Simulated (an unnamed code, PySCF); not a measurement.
For diamond, LDA (PAW; the unnamed code) gives:

- equilibrium lattice constant a = 3.532 Å
- bulk modulus B0 = 468 GPa
- cohesive energy = 8.95 eV/atom

Q: What does MP2 (GTH pseudopotentials, Gaussian basis; PySCF) give for the same quantities?

A: 
- lattice constant a: 3.537 Å (no resolved change: the MP2 value is uncertain by at least 0.02 Å from k mesh and basis)
- bulk modulus: 469 GPa (hardly moves)
- cohesive energy: 8.10 eV/atom (drops by 0.85 eV/atom)

For comparison: lattice constant a 3.553 Å (measured, static lattice: zero-point anharmonic expansion removed, our sources range from 3.543 to 3.555; as tabulated in Mejia-Rodriguez and Trickey (2018), arXiv:1807.09216); bulk modulus 455 GPa (measured, 0 K value with the zero-point phonon effect removed; as tabulated in Mejia-Rodriguez and Trickey (2018), arXiv:1807.09216); cohesive energy 7.55 eV/atom (measured, static lattice: zero-point vibration energy added; as tabulated in Mejia-Rodriguez and Trickey (2018), arXiv:1807.09216).

Changes are worked out from the printed values.

Unless a cell is named, each level is at its own relaxed cell (LDA 5.51, MP2 5.53 Å³/atom).

The unnamed code's density-functional and Hartree–Fock values are scalar-relativistic unless marked +SOC, with PAW data made under PBE.
